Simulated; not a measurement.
# CHB (triplet): wB97M-V, B2PLYP over a scan of the distance B1–C2, 6-31G

Aim: run CHB (triplet) with these functionals over a scan of the distance B1–C2, and hold them against the top wave-function level at the same points.

Program: an electronic-structure code, Gaussian basis. Level of theory: 6-31G, all electrons in the functionals, frozen cores in the correlation of double hybrids and RPA. These are calculated values, not measurements.

To be run: wB97M-V, B2PLYP, at 1.180 Å; 1.315 Å; 1.449 Å; 1.592 Å; 1.729 Å; 2.027 Å; 2.344 Å; 2.711 Å; 3.260 Å; 3.955 Å; 4.951 Å.

18 further runs of the same task are left out: 15 that didn't finish, 3 set aside as unsound or not needed.

**1. The system**

The geometry derives from a PBE0/def2-TZVP stationary point (not a proven minimum). One bond is set to the value named and the two fragments are kept rigid.

3 atoms, charge 0, spin multiplicity 3.

Atoms are counted from 1 here; the program's logs count them from 0.

Bond lengths: B1–C2 1.449 Å, B1–H3 1.179 Å. Angles: C2–B1–H3 180.0°.

Coordinates:

```tsv
atom	x (Å)	y (Å)	z (Å)
B1	0.0000	0.0000	0.0901
C2	0.0000	0.0000	-1.3588
H3	0.0000	0.0000	1.2688
```

No dispersion term is added; wB97M-V holds VV10 nonlocal correlation.

The geometry shown and the zero of energy belong to the point 1.449 Å. The yardstick, FCI, and other wave-function levels (R restricted, U unrestricted, valence and pair active spaces) come from earlier runs.

**2. wB97M-V, 1.180 Å**

File in.yaml:

```yaml
crystal:
  periodic: [false, false, false]
  atoms:
    - {symbol: B, position_ang: [0.000000, 0.000000, 0.000429]}
    - {symbol: C, position_ang: [0.000000, 0.000000, -1.179571]}
    - {symbol: H, position_ang: [0.000000, 0.000000, 1.179141]}
basis:
  gaussian: {orbitals: 6-31G}
magnetization: {spin_polarized: true, initial_magnetization: 2}
hamiltonian: {xc: {name: wB97M-V}}
output: {forces: true, orbitals: {seedname: orbitals}}
```

The run is started by

```
> dft run in.yaml --threads 1 --pin off --events-out ev --progress --plain --max-ram 2393MiB
```

Log, cut to the lines that bear on the results:

```text
Functional definition: wB97M-V
  name "wB97M-V"
  cite "Mardirossian & Head-Gordon, J. Chem. Phys. 144, 214110 (2016) doi:10.1063/1.4952647"
  cite "Becke, J. Chem. Phys. 107, 8554 (1997) doi:10.1063/1.475007"
  cite "Vydrov & Van Voorhis, J. Chem. Phys. 133, 244103 (2010) doi:10.1063/1.3521275"
  # Of w^i u^j: cxij and so on, Table III.
[...]
  gx(w, u) = 1 - cx + cx01*u + cx10*w
  gss(w, u) = css00 + css04*u^4 + css10*w + css20*w^2 + css43*w^4*u^3
  gos(w, u) = cos00 + cos10*w + (cos20 + cos21*u)*w^2 + (cos60 + cos61*u)*w^6
[...]
      + integral(e_c_pw_mod_opposite_spin*gos(b97_w_opposite, b97_u_opposite)) + vv10(b, c)
285 factors; integrals over basis functions are off by at most 1.9e-4 eV
91 factors; integrals over basis functions are off by at most 5.2e-6 eV
[...]
mean field -1720.15856447 eV, -63.2146612789 hartree, gradient 1.7e-5 eV, S^2 2.009540; 1 other end points of the search recorded, 0 dependent functions left out
[...]
reference -1720.15858521 eV, -63.2146620412 hartree; 7, 5 occupied and 13, 15 virtual orbitals, 285 factors
Total energy: -1720.15858521 eV, -63.2146620412 hartree
Atom 0 at     0.000000     0.000000     0.000429 Å, force    -0.000000     0.000000    18.024741 eV/Å
Atom 1 at     0.000000     0.000000    -1.179571 Å, force    -0.000000    -0.000000   -17.646771 eV/Å
Atom 2 at     0.000000     0.000000     1.179141 Å, force    -0.000000    -0.000000    -0.377970 eV/Å
Dipole moment:     0.000000    -0.000000     0.067469 e Å
```

Run time: 2.6 s. Hardware: 1 thread of Arm Neoverse V1, shared host.

From the report: ⟨S²⟩ of the determinant 2.010 (pure triplet: 2.00).

**3. wB97M-V, 1.315 Å**

File in.yaml:

```yaml
crystal:
  periodic: [false, false, false]
  atoms:
    - {symbol: B, position_ang: [0.000000, 0.000000, 0.045429]}
    - {symbol: C, position_ang: [0.000000, 0.000000, -1.269571]}
    - {symbol: H, position_ang: [0.000000, 0.000000, 1.224141]}
basis:
  gaussian: {orbitals: 6-31G}
magnetization: {spin_polarized: true, initial_magnetization: 2}
hamiltonian: {xc: {name: wB97M-V}}
output: {orbitals: {seedname: orbitals}}
```

Launched as before.

Log, cut to the lines that bear on the results:

```text
Functional definition: wB97M-V
  name "wB97M-V"
  cite "Mardirossian & Head-Gordon, J. Chem. Phys. 144, 214110 (2016) doi:10.1063/1.4952647"
  cite "Becke, J. Chem. Phys. 107, 8554 (1997) doi:10.1063/1.475007"
  cite "Vydrov & Van Voorhis, J. Chem. Phys. 133, 244103 (2010) doi:10.1063/1.3521275"
  # Of w^i u^j: cxij and so on, Table III.
[...]
  gx(w, u) = 1 - cx + cx01*u + cx10*w
  gss(w, u) = css00 + css04*u^4 + css10*w + css20*w^2 + css43*w^4*u^3
  gos(w, u) = cos00 + cos10*w + (cos20 + cos21*u)*w^2 + (cos60 + cos61*u)*w^6
[...]
      + integral(e_c_pw_mod_opposite_spin*gos(b97_w_opposite, b97_u_opposite)) + vv10(b, c)
285 factors; integrals over basis functions are off by at most 2.0e-4 eV
91 factors; integrals over basis functions are off by at most 6.4e-6 eV
[...]
mean field -1721.48641128 eV, -63.2634587492 hartree, gradient 7.2e-6 eV, S^2 2.016194; 4 other end points of the search recorded, 0 dependent functions left out
reference -1721.48643239 eV, -63.2634595250 hartree; 7, 5 occupied and 13, 15 virtual orbitals, 285 factors
Total energy: -1721.48643239 eV, -63.2634595250 hartree
```

Run time: 5.5 s. Hardware: 1 thread of Arm Neoverse V1, shared host.

From the report: ⟨S²⟩ of the determinant 2.016 (pure triplet: 2.00).

**4. wB97M-V, 1.449 Å**

File in.yaml:

```yaml
crystal:
  periodic: [false, false, false]
  atoms:
    - {symbol: B, position_ang: [0.000000, 0.000000, 0.090069]}
    - {symbol: C, position_ang: [0.000000, 0.000000, -1.358850]}
    - {symbol: H, position_ang: [0.000000, 0.000000, 1.268781]}
basis:
  gaussian: {orbitals: 6-31G}
magnetization: {spin_polarized: true, initial_magnetization: 2}
hamiltonian: {xc: {name: wB97M-V}}
output: {orbitals: {seedname: orbitals}}
```

Launched as before.

Log, cut to the lines that bear on the results:

```text
Functional definition: wB97M-V
  name "wB97M-V"
  cite "Mardirossian & Head-Gordon, J. Chem. Phys. 144, 214110 (2016) doi:10.1063/1.4952647"
  cite "Becke, J. Chem. Phys. 107, 8554 (1997) doi:10.1063/1.475007"
  cite "Vydrov & Van Voorhis, J. Chem. Phys. 133, 244103 (2010) doi:10.1063/1.3521275"
  # Of w^i u^j: cxij and so on, Table III.
[...]
  gx(w, u) = 1 - cx + cx01*u + cx10*w
  gss(w, u) = css00 + css04*u^4 + css10*w + css20*w^2 + css43*w^4*u^3
  gos(w, u) = cos00 + cos10*w + (cos20 + cos21*u)*w^2 + (cos60 + cos61*u)*w^6
[...]
      + integral(e_c_pw_mod_opposite_spin*gos(b97_w_opposite, b97_u_opposite)) + vv10(b, c)
285 factors; integrals over basis functions are off by at most 2.2e-4 eV
91 factors; integrals over basis functions are off by at most 7.6e-6 eV
[...]
mean field -1721.89222709 eV, -63.2783722050 hartree, gradient 7.1e-6 eV, S^2 2.002108; 1 other end points of the search recorded, 0 dependent functions left out
reference -1721.89224839 eV, -63.2783729878 hartree; 7, 5 occupied and 13, 15 virtual orbitals, 285 factors
Total energy: -1721.89224839 eV, -63.2783729878 hartree
```

It took 1.7 s on 1 thread of Arm Neoverse V1, shared host.

From the report: ⟨S²⟩ of the determinant 2.002 (pure triplet: 2.00).

**5. wB97M-V, 1.592 Å**

File in.yaml:

```yaml
crystal:
  periodic: [false, false, false]
  atoms:
    - {symbol: B, position_ang: [0.000000, 0.000000, 0.137763]}
    - {symbol: C, position_ang: [0.000000, 0.000000, -1.454237]}
    - {symbol: H, position_ang: [0.000000, 0.000000, 1.316475]}
basis:
  gaussian: {orbitals: 6-31G}
magnetization: {spin_polarized: true, initial_magnetization: 2}
hamiltonian: {xc: {name: wB97M-V}}
output: {orbitals: {seedname: orbitals}}
```

Same command.

Log, cut to the lines that bear on the results:

```text
Functional definition: wB97M-V
  name "wB97M-V"
  cite "Mardirossian & Head-Gordon, J. Chem. Phys. 144, 214110 (2016) doi:10.1063/1.4952647"
  cite "Becke, J. Chem. Phys. 107, 8554 (1997) doi:10.1063/1.475007"
  cite "Vydrov & Van Voorhis, J. Chem. Phys. 133, 244103 (2010) doi:10.1063/1.3521275"
  # Of w^i u^j: cxij and so on, Table III.
[...]
  gx(w, u) = 1 - cx + cx01*u + cx10*w
  gss(w, u) = css00 + css04*u^4 + css10*w + css20*w^2 + css43*w^4*u^3
  gos(w, u) = cos00 + cos10*w + (cos20 + cos21*u)*w^2 + (cos60 + cos61*u)*w^6
[...]
      + integral(e_c_pw_mod_opposite_spin*gos(b97_w_opposite, b97_u_opposite)) + vv10(b, c)
285 factors; integrals over basis functions are off by at most 2.3e-4 eV
91 factors; integrals over basis functions are off by at most 8.3e-6 eV
[...]
mean field -1721.65222769 eV, -63.2695523896 hartree, gradient 4.2e-5 eV, S^2 2.001974; 1 other end points of the search recorded, 0 dependent functions left out
reference -1721.65224934 eV, -63.2695531854 hartree; 7, 5 occupied and 13, 15 virtual orbitals, 285 factors
Total energy: -1721.65224934 eV, -63.2695531854 hartree
```

Run time: 1.6 s. Hardware: 1 thread of Arm Neoverse V1, shared host.

From the report: ⟨S²⟩ of the determinant 2.002 (pure triplet: 2.00).

From 1.449 Å: +5.5 kcal/mol.

**6. wB97M-V, 1.729 Å**

File in.yaml:

```yaml
crystal:
  periodic: [false, false, false]
  atoms:
    - {symbol: B, position_ang: [0.000000, 0.000000, 0.183429]}
    - {symbol: C, position_ang: [0.000000, 0.000000, -1.545571]}
    - {symbol: H, position_ang: [0.000000, 0.000000, 1.362141]}
basis:
  gaussian: {orbitals: 6-31G}
magnetization: {spin_polarized: true, initial_magnetization: 2}
hamiltonian: {xc: {name: wB97M-V}}
output: {orbitals: {seedname: orbitals}}
```

Launched as before.

Log, cut to the lines that bear on the results:

```text
Functional definition: wB97M-V
  name "wB97M-V"
  cite "Mardirossian & Head-Gordon, J. Chem. Phys. 144, 214110 (2016) doi:10.1063/1.4952647"
  cite "Becke, J. Chem. Phys. 107, 8554 (1997) doi:10.1063/1.475007"
  cite "Vydrov & Van Voorhis, J. Chem. Phys. 133, 244103 (2010) doi:10.1063/1.3521275"
  # Of w^i u^j: cxij and so on, Table III.
[...]
  gx(w, u) = 1 - cx + cx01*u + cx10*w
  gss(w, u) = css00 + css04*u^4 + css10*w + css20*w^2 + css43*w^4*u^3
  gos(w, u) = cos00 + cos10*w + (cos20 + cos21*u)*w^2 + (cos60 + cos61*u)*w^6
[...]
      + integral(e_c_pw_mod_opposite_spin*gos(b97_w_opposite, b97_u_opposite)) + vv10(b, c)
285 factors; integrals over basis functions are off by at most 2.4e-4 eV
91 factors; integrals over basis functions are off by at most 8.7e-6 eV
[...]
mean field -1721.03536706 eV, -63.2468831797 hartree, gradient 8.9e-5 eV, S^2 2.001865; 0 other end points of the search recorded, 0 dependent functions left out
reference -1721.03538903 eV, -63.2468839871 hartree; 7, 5 occupied and 13, 15 virtual orbitals, 285 factors
Total energy: -1721.03538903 eV, -63.2468839871 hartree
```

It took 1.6 s on 1 thread of Arm Neoverse V1, shared host.

From the report: ⟨S²⟩ of the determinant 2.002 (pure triplet: 2.00).

From 1.449 Å: +19.8 kcal/mol.

**7. wB97M-V, 2.027 Å**

File in.yaml:

```yaml
crystal:
  periodic: [false, false, false]
  atoms:
    - {symbol: B, position_ang: [0.000000, 0.000000, 0.282763]}
    - {symbol: C, position_ang: [0.000000, 0.000000, -1.744237]}
    - {symbol: H, position_ang: [0.000000, 0.000000, 1.461475]}
basis:
  gaussian: {orbitals: 6-31G}
magnetization: {spin_polarized: true, initial_magnetization: 2}
hamiltonian: {xc: {name: wB97M-V}}
output: {orbitals: {seedname: orbitals}}
```

Launched as before.

Log, cut to the lines that bear on the results:

```text
Functional definition: wB97M-V
  name "wB97M-V"
  cite "Mardirossian & Head-Gordon, J. Chem. Phys. 144, 214110 (2016) doi:10.1063/1.4952647"
  cite "Becke, J. Chem. Phys. 107, 8554 (1997) doi:10.1063/1.475007"
  cite "Vydrov & Van Voorhis, J. Chem. Phys. 133, 244103 (2010) doi:10.1063/1.3521275"
  # Of w^i u^j: cxij and so on, Table III.
[...]
  gx(w, u) = 1 - cx + cx01*u + cx10*w
  gss(w, u) = css00 + css04*u^4 + css10*w + css20*w^2 + css43*w^4*u^3
  gos(w, u) = cos00 + cos10*w + (cos20 + cos21*u)*w^2 + (cos60 + cos61*u)*w^6
[...]
      + integral(e_c_pw_mod_opposite_spin*gos(b97_w_opposite, b97_u_opposite)) + vv10(b, c)
285 factors; integrals over basis functions are off by at most 2.5e-4 eV
91 factors; integrals over basis functions are off by at most 9.2e-6 eV
[...]
mean field -1719.39143763 eV, -63.1864698876 hartree, gradient 7.0e-5 eV, S^2 2.004311; 1 other end points of the search recorded, 0 dependent functions left out
reference -1719.39146002 eV, -63.1864707105 hartree; 7, 5 occupied and 13, 15 virtual orbitals, 285 factors
Total energy: -1719.39146002 eV, -63.1864707105 hartree
```

Wall time 1.7 s (1 thread of Arm Neoverse V1, shared host).

From the report: ⟨S²⟩ of the determinant 2.004 (pure triplet: 2.00).

From 1.449 Å: +57.7 kcal/mol.

**8. wB97M-V, 2.344 Å**

File in.yaml:

```yaml
crystal:
  periodic: [false, false, false]
  atoms:
    - {symbol: B, position_ang: [0.000000, 0.000000, 0.388429]}
    - {symbol: C, position_ang: [0.000000, 0.000000, -1.955571]}
    - {symbol: H, position_ang: [0.000000, 0.000000, 1.567141]}
basis:
  gaussian: {orbitals: 6-31G}
magnetization: {spin_polarized: true, initial_magnetization: 2}
hamiltonian: {xc: {name: wB97M-V}}
output: {orbitals: {seedname: orbitals}}
```

The command is unchanged.

Log, cut to the lines that bear on the results:

```text
Functional definition: wB97M-V
  name "wB97M-V"
  cite "Mardirossian & Head-Gordon, J. Chem. Phys. 144, 214110 (2016) doi:10.1063/1.4952647"
  cite "Becke, J. Chem. Phys. 107, 8554 (1997) doi:10.1063/1.475007"
  cite "Vydrov & Van Voorhis, J. Chem. Phys. 133, 244103 (2010) doi:10.1063/1.3521275"
  # Of w^i u^j: cxij and so on, Table III.
[...]
  gx(w, u) = 1 - cx + cx01*u + cx10*w
  gss(w, u) = css00 + css04*u^4 + css10*w + css20*w^2 + css43*w^4*u^3
  gos(w, u) = cos00 + cos10*w + (cos20 + cos21*u)*w^2 + (cos60 + cos61*u)*w^6
[...]
      + integral(e_c_pw_mod_opposite_spin*gos(b97_w_opposite, b97_u_opposite)) + vv10(b, c)
285 factors; integrals over basis functions are off by at most 2.5e-4 eV
91 factors; integrals over basis functions are off by at most 9.5e-6 eV
[...]
mean field -1718.08864058 eV, -63.1385929791 hartree, gradient 7.2e-5 eV, S^2 2.018786; 2 other end points of the search recorded, 0 dependent functions left out
reference -1718.08866325 eV, -63.1385938121 hartree; 7, 5 occupied and 13, 15 virtual orbitals, 285 factors
Total energy: -1718.08866325 eV, -63.1385938121 hartree
```

It took 1.9 s on 1 thread of Arm Neoverse V1, shared host.

From the report: ⟨S²⟩ of the determinant 2.019 (pure triplet: 2.00).

From 1.449 Å: +87.7 kcal/mol.

**9. wB97M-V, 2.711 Å**

File in.yaml:

```yaml
crystal:
  periodic: [false, false, false]
  atoms:
    - {symbol: B, position_ang: [0.000000, 0.000000, 0.510763]}
    - {symbol: C, position_ang: [0.000000, 0.000000, -2.200237]}
    - {symbol: H, position_ang: [0.000000, 0.000000, 1.689475]}
basis:
  gaussian: {orbitals: 6-31G}
magnetization: {spin_polarized: true, initial_magnetization: 2}
hamiltonian: {xc: {name: wB97M-V}}
output: {orbitals: {seedname: orbitals}}
```

Launched as before.

Log, cut to the lines that bear on the results:

```text
Functional definition: wB97M-V
  name "wB97M-V"
  cite "Mardirossian & Head-Gordon, J. Chem. Phys. 144, 214110 (2016) doi:10.1063/1.4952647"
  cite "Becke, J. Chem. Phys. 107, 8554 (1997) doi:10.1063/1.475007"
  cite "Vydrov & Van Voorhis, J. Chem. Phys. 133, 244103 (2010) doi:10.1063/1.3521275"
  # Of w^i u^j: cxij and so on, Table III.
[...]
  gx(w, u) = 1 - cx + cx01*u + cx10*w
  gss(w, u) = css00 + css04*u^4 + css10*w + css20*w^2 + css43*w^4*u^3
  gos(w, u) = cos00 + cos10*w + (cos20 + cos21*u)*w^2 + (cos60 + cos61*u)*w^6
[...]
      + integral(e_c_pw_mod_opposite_spin*gos(b97_w_opposite, b97_u_opposite)) + vv10(b, c)
285 factors; integrals over basis functions are off by at most 2.6e-4 eV
91 factors; integrals over basis functions are off by at most 9.8e-6 eV
[...]
mean field -1717.38720137 eV, -63.1128155636 hartree, gradient 1.0e-5 eV, S^2 2.010998; 2 other end points of the search recorded, 0 dependent functions left out
reference -1717.38722461 eV, -63.1128164177 hartree; 7, 5 occupied and 13, 15 virtual orbitals, 285 factors
Total energy: -1717.38722461 eV, -63.1128164177 hartree
```

Wall time 1.9 s (1 thread of Arm Neoverse V1, shared host).

From the report: ⟨S²⟩ of the determinant 2.011 (pure triplet: 2.00).

From 1.449 Å: +103.9 kcal/mol.

**10. wB97M-V, 3.260 Å**

File in.yaml:

```yaml
crystal:
  periodic: [false, false, false]
  atoms:
    - {symbol: B, position_ang: [0.000000, 0.000000, -0.693763]}
    - {symbol: C, position_ang: [0.000000, 0.000000, 2.566237]}
    - {symbol: H, position_ang: [0.000000, 0.000000, -1.872475]}
basis:
  gaussian: {orbitals: 6-31G}
magnetization: {spin_polarized: true, initial_magnetization: 2}
hamiltonian: {xc: {name: wB97M-V}}
output: {forces: true, orbitals: {seedname: orbitals}}
```

The command is unchanged.

Log, cut to the lines that bear on the results:

```text
Functional definition: wB97M-V
  name "wB97M-V"
  cite "Mardirossian & Head-Gordon, J. Chem. Phys. 144, 214110 (2016) doi:10.1063/1.4952647"
  cite "Becke, J. Chem. Phys. 107, 8554 (1997) doi:10.1063/1.475007"
  cite "Vydrov & Van Voorhis, J. Chem. Phys. 133, 244103 (2010) doi:10.1063/1.3521275"
  # Of w^i u^j: cxij and so on, Table III.
[...]
  gx(w, u) = 1 - cx + cx01*u + cx10*w
  gss(w, u) = css00 + css04*u^4 + css10*w + css20*w^2 + css43*w^4*u^3
  gos(w, u) = cos00 + cos10*w + (cos20 + cos21*u)*w^2 + (cos60 + cos61*u)*w^6
[...]
      + integral(e_c_pw_mod_opposite_spin*gos(b97_w_opposite, b97_u_opposite)) + vv10(b, c)
285 factors; integrals over basis functions are off by at most 2.6e-4 eV
91 factors; integrals over basis functions are off by at most 1.0e-5 eV
[...]
mean field -1716.99969329 eV, -63.0985749044 hartree, gradient 1.1e-5 eV, S^2 2.003266; 2 other end points of the search recorded, 0 dependent functions left out
[...]
reference -1716.99971798 eV, -63.0985758117 hartree; 7, 5 occupied and 13, 15 virtual orbitals, 285 factors
Total energy: -1716.99971798 eV, -63.0985758117 hartree
Atom 0 at     0.000000     0.000000    -0.693763 Å, force     0.000000     0.000000     1.771892 eV/Å
Atom 1 at     0.000000     0.000000     2.566237 Å, force     0.000000     0.000000    -0.420835 eV/Å
Atom 2 at     0.000000     0.000000    -1.872475 Å, force    -0.000000     0.000000    -1.351057 eV/Å
Dipole moment:     0.000000    -0.000000    -0.518939 e Å
```

It took 2.7 s on 1 thread of Arm Neoverse V1, shared host.

From the report: ⟨S²⟩ of the determinant 2.003 (pure triplet: 2.00).

From 1.449 Å: +112.8 kcal/mol.

**11. wB97M-V, 3.955 Å**

File in.yaml:

```yaml
crystal:
  periodic: [false, false, false]
  atoms:
    - {symbol: B, position_ang: [0.000000, 0.000000, 0.925429]}
    - {symbol: C, position_ang: [0.000000, 0.000000, -3.029571]}
    - {symbol: H, position_ang: [0.000000, 0.000000, 2.104141]}
basis:
  gaussian: {orbitals: 6-31G}
magnetization: {spin_polarized: true, initial_magnetization: 2}
hamiltonian: {xc: {name: wB97M-V}}
output: {orbitals: {seedname: orbitals}}
```

Same command.

Log, cut to the lines that bear on the results:

```text
Functional definition: wB97M-V
  name "wB97M-V"
  cite "Mardirossian & Head-Gordon, J. Chem. Phys. 144, 214110 (2016) doi:10.1063/1.4952647"
  cite "Becke, J. Chem. Phys. 107, 8554 (1997) doi:10.1063/1.475007"
  cite "Vydrov & Van Voorhis, J. Chem. Phys. 133, 244103 (2010) doi:10.1063/1.3521275"
  # Of w^i u^j: cxij and so on, Table III.
[...]
  gx(w, u) = 1 - cx + cx01*u + cx10*w
  gss(w, u) = css00 + css04*u^4 + css10*w + css20*w^2 + css43*w^4*u^3
  gos(w, u) = cos00 + cos10*w + (cos20 + cos21*u)*w^2 + (cos60 + cos61*u)*w^6
[...]
      + integral(e_c_pw_mod_opposite_spin*gos(b97_w_opposite, b97_u_opposite)) + vv10(b, c)
285 factors; integrals over basis functions are off by at most 2.6e-4 eV
91 factors; integrals over basis functions are off by at most 1.1e-5 eV
[...]
mean field -1716.81924049 eV, -63.0919433862 hartree, gradient 7.0e-6 eV, S^2 2.001176; 2 other end points of the search recorded, 0 dependent functions left out
reference -1716.81926627 eV, -63.0919443336 hartree; 7, 5 occupied and 13, 15 virtual orbitals, 285 factors
Total energy: -1716.81926627 eV, -63.0919443336 hartree
```

Wall time 4.1 s (1 thread of Arm Neoverse V1, shared host).

From the report: ⟨S²⟩ of the determinant 2.001 (pure triplet: 2.00).

From 1.449 Å: +117.0 kcal/mol.

**12. wB97M-V, 4.951 Å**

File in.yaml:

```yaml
crystal:
  periodic: [false, false, false]
  atoms:
    - {symbol: B, position_ang: [0.000000, 0.000000, 1.257429]}
    - {symbol: C, position_ang: [0.000000, 0.000000, -3.693571]}
    - {symbol: H, position_ang: [0.000000, 0.000000, 2.436141]}
basis:
  gaussian: {orbitals: 6-31G}
magnetization: {spin_polarized: true, initial_magnetization: 2}
hamiltonian: {xc: {name: wB97M-V}}
output: {forces: true, orbitals: {seedname: orbitals}}
```

Same command.

Log, cut to the lines that bear on the results:

```text
Functional definition: wB97M-V
  name "wB97M-V"
  cite "Mardirossian & Head-Gordon, J. Chem. Phys. 144, 214110 (2016) doi:10.1063/1.4952647"
  cite "Becke, J. Chem. Phys. 107, 8554 (1997) doi:10.1063/1.475007"
  cite "Vydrov & Van Voorhis, J. Chem. Phys. 133, 244103 (2010) doi:10.1063/1.3521275"
  # Of w^i u^j: cxij and so on, Table III.
[...]
  gx(w, u) = 1 - cx + cx01*u + cx10*w
  gss(w, u) = css00 + css04*u^4 + css10*w + css20*w^2 + css43*w^4*u^3
  gos(w, u) = cos00 + cos10*w + (cos20 + cos21*u)*w^2 + (cos60 + cos61*u)*w^6
[...]
      + integral(e_c_pw_mod_opposite_spin*gos(b97_w_opposite, b97_u_opposite)) + vv10(b, c)
285 factors; integrals over basis functions are off by at most 2.6e-4 eV
91 factors; integrals over basis functions are off by at most 1.1e-5 eV
[...]
mean field -1716.75092192 eV, -63.0894327248 hartree, gradient 9.3e-9 eV, S^2 2.000856; 3 other end points of the search recorded, 0 dependent functions left out
[...]
reference -1716.75095080 eV, -63.0894337863 hartree; 7, 5 occupied and 13, 15 virtual orbitals, 285 factors
Total energy: -1716.75095080 eV, -63.0894337863 hartree
Atom 0 at     0.000000     0.000000     1.257429 Å, force    -0.000000    -0.000000    -1.564238 eV/Å
Atom 1 at     0.000000     0.000000    -3.693571 Å, force    -0.000000     0.000000     0.025233 eV/Å
Atom 2 at     0.000000     0.000000     2.436141 Å, force     0.000000     0.000000     1.539005 eV/Å
Dipole moment:     0.000000     0.000000     0.316324 e Å
```

Run time: 10 s. Hardware: 1 thread of Arm Neoverse V1, shared host.

From the report: ⟨S²⟩ of the determinant 2.001 (pure triplet: 2.00).

From 1.449 Å: +118.6 kcal/mol.

[end of part 1 of 2]
